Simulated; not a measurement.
**SiHO (quartet): wave-function methods side by side at angle O2–Si1–H3 = 69.3°, cc-pVDZ**

How much of the correlation energy of SiHO (quartet) does each wave-function method recover here?

Method: cc-pVDZ, core rule «outside noble gas», up to 6 orbitals frozen; program: unnamed code, Gaussian basis.

To be run: UHF; CCSD(T) on ROHF; CCSD(T) on UHF; BCCD(T) on ROHF; CISD; CCSDT(Q) on ROHF; CCSDT(Q) on UHF; CASSCF and MRCISD+Q, 5 electrons in 5 orbitals; CASSCF and NEVPT2, 5 electrons in 5 orbitals; CASSCF and MRCISD+Q, 11 electrons in 9 orbitals; CASSCF and NEVPT2, 11 electrons in 9 orbitals.

25 further runs of the same task are left out: 10 for a known fault of the program, 1 for a mislabelled method, 10 that didn't finish, 4 set aside as unsound or not needed.

### Step 1. What is computed

The geometry derives from a PBE0/def2-TZVP stationary point (not a proven minimum). One angle is set to the value named; bond lengths are kept.

3 atoms, charge 0, spin multiplicity 4.

Atoms are counted from 1 here; the program's logs count them from 0.

Bond lengths: Si1–O2 1.728 Å, Si1–H3 1.496 Å. Angles: O2–Si1–H3 69.3°.

In the tables R marks a restricted open-shell determinant and U an unrestricted one; 'valence' is the active space of 11 electrons in 9 orbitals; 'pair' is the active space of 5 electrons in 5 orbitals; energies count from the table's Hartree-Fock row.

### Step 2. UHF

Input file in.yaml:

```yaml
crystal:
  periodic: [false, false, false]
  atoms:
    - {symbol: Si, position_ang: [0.000000, -0.332735, 0.530069]}
    - {symbol: O, position_ang: [0.000000, 0.511839, -0.977898]}
    - {symbol: H, position_ang: [0.000000, 1.146806, 0.752562]}
basis:
  gaussian: {orbitals: cc-pVDZ}
magnetization: {spin_polarized: true, initial_magnetization: 3}
hamiltonian: {xc: hf}
output: {orbitals: {seedname: orbitals}}
```

The run is started by

```sh
> dft run in.yaml --threads 1 --pin off --events-out ev --progress --plain --max-ram 2393MiB
```

Log:

```text
Functional definition: HF
  name "HF"
  cite "Fock, Z. Phys. 61, 126 (1930) doi:10.1007/BF01340294"
  parent pbe
  exchange = exact_x
  correlation = 0
357 factors; integrals over basis functions are off by at most 1.2e-3 eV
mean field evaluation 1: about -9908.7661 eV, gradient 1.4e1 eV
mean field evaluation 2: about -9908.8149 eV, gradient 1.4e1 eV
mean field evaluation 4: about -9910.4718 eV, gradient 3.1e0 eV
mean field evaluation 8: about -9910.9003 eV, gradient 5.5e-1 eV
mean field evaluation 16: about -9910.9320 eV, gradient 2.6e-5 eV
mean field evaluation 32: about -9910.3130 eV, gradient 4.2e0 eV
mean field evaluation 64: about -9910.5641 eV, gradient 1.3e-1 eV
mean field evaluation 96: about -9909.8688 eV, gradient 1.8e0 eV
mean field -9910.93203119 eV, -364.2200342754 hartree, gradient 2.6e-5 eV, S^2 3.764999; 2 other end points of the search recorded, 0 dependent functions left out
reference -9910.93203119 eV, -364.2200342754 hartree; 13, 10 occupied and 24, 27 virtual orbitals, 357 factors
Total energy: -9910.93203119 eV, -364.2200342754 hartree
```

Wall time 0.42 s (1 thread of Arm Neoverse V2, shared host).

From the report: ⟨S²⟩ of the determinant 3.765 (pure quartet: 3.75).

### Step 3. CCSD(T) on ROHF

in.yaml, as its differences from that of step 2:

```diff
@@ -8,4 +8,4 @@
   gaussian: {orbitals: cc-pVDZ}
-magnetization: {spin_polarized: true, initial_magnetization: 3}
-hamiltonian: {xc: hf}
-output: {orbitals: {seedname: orbitals}}
+magnetization: {spin_polarized: false, initial_magnetization: 3}
+correlation: {method: ccsd_t, electrons: outside_noble_gas}
+output: {forces: true}
```

Same command.

Log (excerpt; [...] marks lines left out):

```text
Functional definition: HF
  name "HF"
  cite "Fock, Z. Phys. 61, 126 (1930) doi:10.1007/BF01340294"
  parent pbe
[...]
357 factors; integrals over basis functions are off by at most 1.2e-3 eV
[...]
mean field -9910.74966725 eV, -364.2133325242 hartree, gradient 2.7e-6 eV, S^2 3.750000; 10 other end points of the search recorded, 0 dependent functions left out
[...]
determinant -9910.74966725 eV, -364.2133325242 hartree, with singles and doubles -9917.35700842 eV, -364.4561478333 hartree
determinant -9910.27623426 eV, -364.1959341824 hartree, with singles and doubles -9917.05866103 eV, -364.4451837690 hartree
determinant -9908.45419185 eV, -364.1289753588 hartree, with singles and doubles -9915.23555509 eV, -364.3781858616 hartree
determinant -9907.74273035 eV, -364.1028296310 hartree, with singles and doubles -9914.52983213 eV, -364.3522510210 hartree
[...]
6 core orbitals not correlated: weight in the atoms' cores, before any rotation towards them, 1.000 or more for the frozen orbitals, at most 0.000 for the correlated occupied ones
reference -9910.74966725 eV, -364.2133325242 hartree; 7, 4 occupied and 24, 27 virtual orbitals, 357 factors
second order -5.73072633 eV of doubles, -0.11257934 eV of singles
cycle   1  -6.62862474 eV  change    1.8e-6 eV  update   3.1e-6
[...]
cycle   5  -6.62862423 eV  change   -2.9e-7 eV  update   2.0e-7
perturbative correction -0.18976061 eV, -0.0069735737 hartree
[...]
Total energy: -9917.56805209 eV, -364.4639035451 hartree
Atom 0 at     0.000000    -0.332735     0.530069 Å, force    -0.000000     0.161853    -0.265057 eV/Å
Atom 1 at     0.000000     0.511839    -0.977898 Å, force    -0.000000    -0.708581    -1.256761 eV/Å
Atom 2 at     0.000000     1.146806     0.752562 Å, force     0.000000     0.546728     1.521818 eV/Å
Dipole moment:     0.000000    -0.301897     0.308306 e Å
```

Wall time 3.8 s (1 thread of Arm Neoverse V2, shared host).

From the report: correlation -6.8184 eV; T1 0.050; largest double amplitude 0.04.

### Step 4. CCSD(T) on UHF

in.yaml, as its differences from that of step 3:

```diff
@@ -8,3 +8,3 @@
   gaussian: {orbitals: cc-pVDZ}
-magnetization: {spin_polarized: false, initial_magnetization: 3}
+magnetization: {spin_polarized: true, initial_magnetization: 3}
 correlation: {method: ccsd_t, electrons: outside_noble_gas}
```

The command is unchanged.

Log (excerpt; [...] marks lines left out):

```text
Functional definition: HF
  name "HF"
  cite "Fock, Z. Phys. 61, 126 (1930) doi:10.1007/BF01340294"
  parent pbe
[...]
357 factors; integrals over basis functions are off by at most 1.2e-3 eV
[...]
mean field -9910.93203119 eV, -364.2200342754 hartree, gradient 6.2e-6 eV, S^2 3.764999; 14 other end points of the search recorded, 0 dependent functions left out
determinant -9910.93203119 eV, -364.2200342754 hartree, with singles and doubles -9917.36859977 eV, -364.4565738078 hartree
determinant -9910.56585626 eV, -364.2065775948 hartree, with singles and doubles -9917.07915789 eV, -364.4459370149 hartree
determinant -9909.13991610 eV, -364.1541752605 hartree, with singles and doubles -9915.79298780 eV, -364.3986711356 hartree
determinant -9908.70900520 eV, -364.1383395771 hartree, with singles and doubles -9915.25026036 eV, -364.3787262702 hartree
[...]
6 core orbitals not correlated: weight in the atoms' cores, before any rotation towards them, 1.000 or more for the frozen orbitals, at most 0.000 for the correlated occupied ones
reference -9910.93203119 eV, -364.2200342754 hartree; 7, 4 occupied and 24, 27 virtual orbitals, 357 factors
second order -5.67823749 eV of doubles, -0.00000000 eV of singles
cycle   1  -6.45172613 eV  change    1.2e-7 eV  update   4.5e-6
[...]
cycle   8  -6.45173202 eV  change   -1.6e-7 eV  update   1.8e-7
perturbative correction -0.18537927 eV, -0.0068125625 hartree
[...]
Total energy: -9917.56914248 eV, -364.4639436163 hartree
Atom 0 at     0.000000    -0.332735     0.530069 Å, force     0.000000     0.157283    -0.266343 eV/Å
Atom 1 at     0.000000     0.511839    -0.977898 Å, force    -0.000000    -0.708665    -1.255596 eV/Å
Atom 2 at     0.000000     1.146806     0.752562 Å, force     0.000000     0.551382     1.521938 eV/Å
Dipole moment:     0.000000    -0.301763     0.308617 e Å
```

It took 4.2 s on 1 thread of Arm Neoverse V2, shared host.

From the report: ⟨S²⟩ of the determinant 3.765 (pure quartet: 3.75); correlation -6.6371 eV; T1 0.040; largest double amplitude 0.04.

### Step 5. BCCD(T) on ROHF

in.yaml, as its differences from that of step 4:

```diff
@@ -8,4 +8,3 @@
   gaussian: {orbitals: cc-pVDZ}
-magnetization: {spin_polarized: true, initial_magnetization: 3}
-correlation: {method: ccsd_t, electrons: outside_noble_gas}
-output: {forces: true}
+magnetization: {spin_polarized: false, initial_magnetization: 3}
+correlation: {method: bccd_t, electrons: outside_noble_gas}
```

Launched as before.

Log (excerpt; [...] marks lines left out):

```text
Functional definition: HF
  name "HF"
  cite "Fock, Z. Phys. 61, 126 (1930) doi:10.1007/BF01340294"
  parent pbe
[...]
357 factors; integrals over basis functions are off by at most 1.2e-3 eV
[...]
mean field -9910.74966725 eV, -364.2133325242 hartree, gradient 2.7e-6 eV, S^2 3.750000; 10 other end points of the search recorded, 0 dependent functions left out
[...]
determinant -9910.74966725 eV, -364.2133325242 hartree, with singles and doubles -9917.35700842 eV, -364.4561478333 hartree
determinant -9910.27623426 eV, -364.1959341824 hartree, with singles and doubles -9917.05866103 eV, -364.4451837690 hartree
determinant -9908.45419185 eV, -364.1289753588 hartree, with singles and doubles -9915.23555509 eV, -364.3781858616 hartree
determinant -9907.74273035 eV, -364.1028296310 hartree, with singles and doubles -9914.52983213 eV, -364.3522510210 hartree
determinant -9907.62971832 eV, -364.0986765155 hartree, with singles and doubles -9914.53233855 eV, -364.3523431303 hartree
determinant -9910.74966725 eV, -364.2133325242 hartree, with singles and doubles -9917.37829378 eV, -364.4569300560 hartree
determinant -9910.27623426 eV, -364.1959341824 hartree, with singles and doubles -9917.07008042 eV, -364.4456034237 hartree
[...]
6 core orbitals not correlated: weight in the atoms' cores, before any rotation towards them, 1.000 or more for the frozen orbitals, at most 0.000 for the correlated occupied ones
reference -9910.74966725 eV, -364.2133325242 hartree; 7, 4 occupied and 24, 27 virtual orbitals, 357 factors
second order -5.73072633 eV of doubles, -0.11257934 eV of singles
cycle   1  -6.59325198 eV  change    3.5e-2 eV  update   2.2e-2
[...]
cycle  13  -6.59944036 eV  change   -6.9e-6 eV  update   1.3e-5
perturbative correction -0.22220582 eV, -0.0081659133 hartree
Total energy: -9917.57131343 eV, -364.4640233974 hartree
```

Wall time 3 s (1 thread of Arm Neoverse V2, shared host).

From the report: correlation -6.8216 eV; largest double amplitude 0.04.

### Step 6. CISD

in.yaml, as its differences from that of step 5:

```diff
@@ -9,2 +9,2 @@
 magnetization: {spin_polarized: false, initial_magnetization: 3}
-correlation: {method: bccd_t, electrons: outside_noble_gas}
+correlation: {active_space: {ras: {orbitals: [4, 3, 24], electrons: 11, max_holes: 2, max_particles: 2}, fixed_orbitals: true}}
```

Same command.

Log:

```text
Functional definition: HF
  name "HF"
  cite "Fock, Z. Phys. 61, 126 (1930) doi:10.1007/BF01340294"
  parent pbe
  exchange = exact_x
  correlation = 0
357 factors; integrals over basis functions are off by at most 1.2e-3 eV
mean field evaluation 1: about -9907.3918 eV, gradient 2.4e1 eV
mean field evaluation 2: about -9907.4280 eV, gradient 2.4e1 eV
mean field evaluation 4: about -9910.1346 eV, gradient 3.5e0 eV
mean field evaluation 8: about -9910.6374 eV, gradient 1.3e0 eV
mean field evaluation 16: about -9910.7497 eV, gradient 2.1e-6 eV
mean field evaluation 32: about -9910.3105 eV, gradient 4.3e-1 eV
mean field evaluation 64: about -9907.0785 eV, gradient 1.1e1 eV
mean field -9910.74966725 eV, -364.2133325242 hartree, gradient 2.7e-6 eV, S^2 3.750000; 7 other end points of the search recorded, 0 dependent functions left out
reference -9910.74966725 eV, -364.2133325242 hartree; 13, 10 occupied and 24, 27 virtual orbitals, 357 factors
state -9916.95642520 eV, -364.4414266717 hartree
Total energy: -9916.95642520 eV, -364.4414266717 hartree
```

It took 3.2 s on 1 thread of Arm Neoverse V2, shared host.

From the report: 62,067 determinants.

### Step 7. CCSDT(Q) on ROHF

in.yaml, as its differences from that of step 6:

```diff
@@ -9,2 +9,2 @@
 magnetization: {spin_polarized: false, initial_magnetization: 3}
-correlation: {active_space: {ras: {orbitals: [4, 3, 24], electrons: 11, max_holes: 2, max_particles: 2}, fixed_orbitals: true}}
+correlation: {method: ccsdt_q, electrons: outside_noble_gas}
```

The command is unchanged.

Log (excerpt; [...] marks lines left out):

```text
Functional definition: HF
  name "HF"
  cite "Fock, Z. Phys. 61, 126 (1930) doi:10.1007/BF01340294"
  parent pbe
[...]
669 factors; integrals over basis functions are off by at most 1.8e-7 eV
[...]
mean field -9910.74979211 eV, -364.2133371127 hartree, gradient 2.5e-6 eV, S^2 3.750000; 10 other end points of the search recorded, 0 dependent functions left out
[...]
determinant -9910.74979211 eV, -364.2133371127 hartree, with singles and doubles -9917.35713401 eV, -364.4561524489 hartree
determinant -9910.27634653 eV, -364.1959383083 hartree, with singles and doubles -9917.05878333 eV, -364.4451882637 hartree
determinant -9908.45433281 eV, -364.1289805392 hartree, with singles and doubles -9915.23570131 eV, -364.3781912351 hartree
determinant -9907.74283420 eV, -364.1028334476 hartree, with singles and doubles -9914.52995575 eV, -364.3522555641 hartree
determinant -9907.62986640 eV, -364.0986819576 hartree, with singles and doubles -9914.53248738 eV, -364.3523485998 hartree
determinant -9910.74979211 eV, -364.2133371127 hartree, with singles and doubles -9917.37841944 eV, -364.4569346741 hartree
determinant -9910.27634653 eV, -364.1959383083 hartree, with singles and doubles -9917.07020258 eV, -364.4456079132 hartree
6 core orbitals not correlated: weight in the atoms' cores, before any rotation towards them, 1.000 or more for the frozen orbitals, at most 0.000 for the correlated occupied ones
reference -9910.74979211 eV, -364.2133371127 hartree; 7, 4 occupied and 24, 27 virtual orbitals, 669 factors
second order -5.73074650 eV of doubles, -0.11257900 eV of singles
cycle   1  -6.23448389 eV  change   -3.9e-1 eV  update   9.4e-2
[...]
cycle  27  -6.85971938 eV  change   -1.4e-7 eV  update   1.0e-6
perturbative correction -0.01640639 eV, -0.0006029238 hartree
Total energy: -9917.62591788 eV, -364.4660300739 hartree
```

Wall time 18 s (1 thread of Arm Neoverse V2, shared host); peak memory 0.31 GiB.

From the report: correlation -6.8761 eV; T1 0.057; largest double amplitude 0.05.

### Step 8. CCSDT(Q) on UHF

in.yaml, as its differences from that of step 7:

```diff
@@ -8,3 +8,3 @@
   gaussian: {orbitals: cc-pVDZ}
-magnetization: {spin_polarized: false, initial_magnetization: 3}
+magnetization: {spin_polarized: true, initial_magnetization: 3}
 correlation: {method: ccsdt_q, electrons: outside_noble_gas}
```

The command is unchanged.

Log (excerpt; [...] marks lines left out):

```text
Functional definition: HF
  name "HF"
  cite "Fock, Z. Phys. 61, 126 (1930) doi:10.1007/BF01340294"
  parent pbe
[...]
669 factors; integrals over basis functions are off by at most 1.8e-7 eV
[...]
mean field -9910.93215537 eV, -364.2200388389 hartree, gradient 5.3e-6 eV, S^2 3.764999; 14 other end points of the search recorded, 0 dependent functions left out
determinant -9910.93215537 eV, -364.2200388389 hartree, with singles and doubles -9917.36872529 eV, -364.4565784205 hartree
determinant -9910.56597283 eV, -364.2065818786 hartree, with singles and doubles -9917.07928071 eV, -364.4459415282 hartree
determinant -9909.14004474 eV, -364.1541799879 hartree, with singles and doubles -9915.79297511 eV, -364.3986706692 hartree
determinant -9908.70914768 eV, -364.1383448131 hartree, with singles and doubles -9915.25040665 eV, -364.3787316461 hartree
determinant -9908.16238047 eV, -364.1182514887 hartree, with singles and doubles -9914.55633910 eV, -364.3532251342 hartree
determinant -9907.94983709 eV, -364.1104406636 hartree, with singles and doubles -9914.54738426 eV, -364.3528960499 hartree
determinant -9910.93215537 eV, -364.2200388389 hartree, with singles and doubles -9917.38388329 eV, -364.4571354666 hartree
determinant -9910.56597283 eV, -364.2065818786 hartree, with singles and doubles -9917.08293457 eV, -364.4460758051 hartree
6 core orbitals not correlated: weight in the atoms' cores, before any rotation towards them, 1.000 or more for the frozen orbitals, at most 0.000 for the correlated occupied ones
reference -9910.93215537 eV, -364.2200388389 hartree; 7, 4 occupied and 24, 27 virtual orbitals, 669 factors
second order -5.67825678 eV of doubles, -0.00000000 eV of singles
cycle   1  -6.08096691 eV  change   -4.0e-1 eV  update   9.1e-2
[...]
cycle  26  -6.67828969 eV  change    3.2e-7 eV  update   1.3e-6
perturbative correction -0.02032158 eV, -0.0007468043 hartree
Total energy: -9917.63076665 eV, -364.4662082627 hartree
```

Run time: 16 s. Hardware: 1 thread of Arm Neoverse V2, shared host.

From the report: ⟨S²⟩ of the determinant 3.765 (pure quartet: 3.75); correlation -6.6986 eV; T1 0.047; largest double amplitude 0.05.

### Step 9. CASSCF and MRCISD+Q, 5 electrons in 5 orbitals

in.yaml, as its differences from that of step 8:

```diff
@@ -8,3 +8,3 @@
   gaussian: {orbitals: cc-pVDZ}
-magnetization: {spin_polarized: true, initial_magnetization: 3}
-correlation: {method: ccsdt_q, electrons: outside_noble_gas}
+magnetization: {spin_polarized: false, initial_magnetization: 3}
+correlation: {method: fic_mrcisd_q, electrons: outside_noble_gas, active_space: {window: {electrons: 5, orbitals: 5}}}
```

Same command.

Log (excerpt; [...] marks lines left out):

```text
Functional definition: HF
  name "HF"
  cite "Fock, Z. Phys. 61, 126 (1930) doi:10.1007/BF01340294"
  parent pbe
[...]
357 factors; integrals over basis functions are off by at most 1.2e-3 eV
[...]
mean field -9910.74966725 eV, -364.2133325242 hartree, gradient 2.7e-6 eV, S^2 3.750000; 7 other end points of the search recorded, 0 dependent functions left out
reference -9910.74966725 eV, -364.2133325242 hartree; 13, 10 occupied and 24, 27 virtual orbitals, 357 factors
state -9911.32756815 eV, -364.2345699905 hartree
contracted CI cycle   1: correlation 0.00000000 eV, 0.0000000000 hartree, residual 2.39e1 eV
contracted CI cycle   2: correlation -5.36838391 eV, -0.1972844699 hartree, residual 4.26e0 eV
contracted CI cycle   3: correlation -5.62468346 eV, -0.2067033046 hartree, residual 1.45e0 eV
contracted CI cycle   4: correlation -5.65907839 eV, -0.2079672948 hartree, residual 5.91e-1 eV
[...]
contracted CI cycle   4: correlation -5.70259232 eV, -0.2095664025 hartree, residual 3.94e-1 eV
contracted CI cycle   5: correlation -5.70621328 eV, -0.2096994704 hartree, residual 1.73e-1 eV
contracted CI cycle   6: correlation -5.70675000 eV, -0.2097191945 hartree, residual 6.53e-2 eV
contracted CI cycle   7: correlation -5.70683141 eV, -0.2097221861 hartree, residual 2.43e-2 eV
contracted CI cycle   8: correlation -5.70684347 eV, -0.2097226293 hartree, residual 1.08e-2 eV
contracted CI cycle   9: correlation -5.70684632 eV, -0.2097227342 hartree, residual 5.91e-3 eV
contracted CI cycle  10: correlation -5.70684707 eV, -0.2097227615 hartree, residual 2.61e-3 eV
contracted CI cycle  11: correlation -5.70684721 eV, -0.2097227665 hartree, residual 1.07e-3 eV
state -9911.23423344 eV, -364.2311400029 hartree; corrected -9917.40499167 eV, -364.4579111854 hartree
state -9911.32756815 eV, -364.2345699905 hartree; corrected -9917.48542681 eV, -364.4608671221 hartree
[...]
Total energy: -9917.48542681 eV, -364.4608671221 hartree
```

Wall time 2.1 s (1 thread of Arm Neoverse V2, shared host).

From the report: 17 determinants; active occupations 1.97, 1.00, 1.00, 1.00, 0.02.

### Step 10. CASSCF and NEVPT2, 5 electrons in 5 orbitals

in.yaml, as its differences from that of step 9:

```diff
@@ -9,2 +9,2 @@
 magnetization: {spin_polarized: false, initial_magnetization: 3}
-correlation: {method: fic_mrcisd_q, electrons: outside_noble_gas, active_space: {window: {electrons: 5, orbitals: 5}}}
+correlation: {method: sc_nevpt2, electrons: outside_noble_gas, active_space: {window: {electrons: 5, orbitals: 5}}}
```

Same command.

Log (excerpt; [...] marks lines left out):

```text
Functional definition: HF
  name "HF"
  cite "Fock, Z. Phys. 61, 126 (1930) doi:10.1007/BF01340294"
  parent pbe
[...]
357 factors; integrals over basis functions are off by at most 1.2e-3 eV
[...]
mean field -9910.74966725 eV, -364.2133325242 hartree, gradient 2.7e-6 eV, S^2 3.750000; 7 other end points of the search recorded, 0 dependent functions left out
reference -9910.74966725 eV, -364.2133325242 hartree; 13, 10 occupied and 24, 27 virtual orbitals, 357 factors
state -9911.32756815 eV, -364.2345699905 hartree
state -9911.32756815 eV, -364.2345699905 hartree; corrected -9916.60119663 eV, -364.4283722625 hartree
state -9911.23423344 eV, -364.2311400029 hartree
state -9911.23423344 eV, -364.2311400029 hartree; corrected -9916.61410744 eV, -364.4288467261 hartree
state -9911.23423344 eV, -364.2311400029 hartree; corrected -9916.61410744 eV, -364.4288467261 hartree
WARN: the results are in doubt because another end's mean lies 0.093 eV lower, and its corrected mean 0.013 eV higher
Total energy: -9916.61410744 eV, -364.4288467261 hartree
In doubt: another end's mean lies 0.093 eV lower, and its corrected mean 0.013 eV higher
```

Run time: 1.5 s. Hardware: 1 thread of Arm Neoverse V2, shared host.

From the report: 17 determinants; active occupations 1.97, 1.00, 1.00, 1.00, 0.03. The program marks this result as in doubt; its last lines say why.

(Continued in part 2 of 2.)
